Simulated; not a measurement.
Where PBE holds and where it fails for cubic perovskite KTaO3

Programs: an electronic-structure code.

**Question.** For which of these properties of cubic perovskite KTaO3 does PBE miss the measurement, in which direction and by how much: bulk modulus, band gap, high-frequency dielectric constant, elastic constant C11, elastic constant C44?

**Answer.** PBE is well off the measurement for the bulk modulus (-14.5 %); band gap (-1.56 eV, at least halved by HSE06).  In between, or not called against an uncorrected reference: high-frequency dielectric constant (+17.9 %), elastic constant C11 (-3.9 %), elastic constant C44 (-9.8 %).

```json
[
 {"property": "equilibrium lattice constant a (Å)", "PBE": "4.025", "LDA": "3.952", "PBEsol": "3.985", "r²SCAN": "3.990", "HSE06": "3.986", "reference": "–", "PBE less reference": "–"},
 {"property": "bulk modulus (GPa)", "PBE": "188", "LDA": "218", "PBEsol": "203", "r²SCAN": "209", "HSE06": "212", "reference": "220*", "PBE less reference": "-14.5 %"},
 {"property": "cohesive energy (eV/atom)", "PBE": "6.33", "LDA": "7.43", "PBEsol": "6.75", "r²SCAN": "6.39", "HSE06": "–", "reference": "–", "PBE less reference": "–"},
 {"property": "band gap (eV), at the measured cell, all with SOC", "PBE": "2.08 (indirect)", "LDA": "1.93", "PBEsol": "1.99", "r²SCAN": "2.48", "HSE06": "3.45", "reference": "3.64*", "PBE less reference": "-1.56 eV"},
 {"property": "electronic dielectric constant ε∞", "PBE": "5.41", "LDA": "5.45", "PBEsol": "–", "r²SCAN": "4.90", "HSE06": "–", "reference": "4.59*", "PBE less reference": "+17.9 %"},
 {"property": "elastic constant C11 (GPa)", "PBE": "414", "LDA": "490", "PBEsol": "453", "r²SCAN": "462", "HSE06": "466", "reference": "431*", "PBE less reference": "-3.9 %"},
 {"property": "elastic constant C44 (GPa)", "PBE": "98.3", "LDA": "101", "PBEsol": "99.5", "r²SCAN": "108", "HSE06": "109", "reference": "109*", "PBE less reference": "-9.8 %"},
 {"property": "Voigt–Reuss–Hill shear modulus (GPa)", "PBE": "122", "LDA": "134", "PBEsol": "129", "r²SCAN": "135", "HSE06": "137", "reference": "–", "PBE less reference": "–"},
 {"property": "enthalpy of formation (eV/atom)", "PBE": "-2.657", "LDA": "-3.020", "PBEsol": "-2.738", "r²SCAN": "-2.928", "HSE06": "-2.739", "reference": "–", "PBE less reference": "–"},
 {"property": "direct gap at Γ (eV), at the measured cell, all with SOC", "PBE": "2.63", "LDA": "2.49", "PBEsol": "2.54", "r²SCAN": "3.07", "HSE06": "4.02", "reference": "–", "PBE less reference": "–"}
]
```

Where no measured value is used, PBE differs from HSE06 by +0.98 % in the lattice constant a; from r²SCAN by -0.06 eV/atom in the cohesive energy; from HSE06 by -10.9 % in the Voigt–Reuss–Hill shear modulus; from HSE06 by +0.082 eV/atom in the formation enthalpy; from HSE06 by -1.39 eV in the direct gap at Γ.

A star marks values at room or unstated temperature without corrections; heat and zero-point motion as a rule enlarge cells and lower moduli and gaps.

Called well off beyond 0.64 eV for the band gap, 50 % for the high-frequency dielectric constant (bounds picked here from the quality of each reference); against an uncorrected reference the bulk modulus is called beyond 10 % where a correction would as a rule widen the miss, else beyond 20 %; against an uncorrected reference the elastic constant C11 is called beyond 10 % where a correction would as a rule widen the miss, else beyond 20 %; against an uncorrected reference the elastic constant C44 is called beyond 10 % where a correction would as a rule widen the miss, else beyond 20 %.

Free atoms are spin-polarised, in the lowest state found; at levels without +SOC their spin–orbit coupling is left out.

Spin–orbit coupling is included in the two gap rows and left out of the other properties; its size isn't shown.

Differences are worked out from the printed values.

The references are measured values: bulk modulus temperature unstated, band gap temperature unstated, high-frequency dielectric constant room temperature, unchecked, elastic constant C11 temperature unstated, elastic constant C44 temperature unstated.

Unless a row names a cell, each level is at its own relaxed cell.

Density-functional gaps are differences of (generalised) Kohn–Sham levels.

Caveats: the HSE06 enthalpy of formation also rests on the elemental metals K and Ta, where exact exchange is sensitive to the k mesh and can open a false gap; KTaO3 itself is an insulator. The program's density-functional and Hartree–Fock values are scalar-relativistic unless marked +SOC, with PAW data made under PBE.

References as tabulated in arXiv:2111.11352; Tinte et al. (1998), arXiv:cond-mat/9809379; Himmetoglu and Janotti (2016), arXiv:1601.06205; Fujii and Sakudo (1976), doi:10.1143/jpsj.41.888.
